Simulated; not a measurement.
With plane-wave PAW HSE06, MgS in the rock salt structure (Fm-3m) relaxes to a = 5.194 Å. Mg has 6 nearest neighbours from 2.60 Å (octahedral); S has 6 nearest neighbours from 2.60 Å (octahedral).

It is gapped at this level: 3.81 eV (direct). The valence maximum lies at Γ and the conduction minimum at Γ.

An equation-of-state fit gives a bulk modulus of 80.0 GPa. Bader charges are Mg +1.70, S -1.70 e.

Measured, for comparison: a (Å) 5.188 [static lattice; 0 K; as given in Tamar Goldzak, Xiao Wang, Hong-Zhou Ye et al., The Journal of Chemical Physics (2022), arXiv:2208.04865] against 5.194; B₀ (GPa) 81.0 [static lattice; 0 K; as given in Tamar Goldzak, Xiao Wang, Hong-Zhou Ye et al., The Journal of Chemical Physics (2022), arXiv:2208.04865] against 80.0. The calculation is for a static lattice.

Symmetry was held in the HSE06 relaxation. The hybrid was solved on a coarse mesh, the path and, where they were found, the r²SCAN edge points; its band edges are the extreme levels among these. Point labels and valley counts follow the cell and symmetry of the run, lower than the named group.

Potentials: the later of the program's two PAW sets.
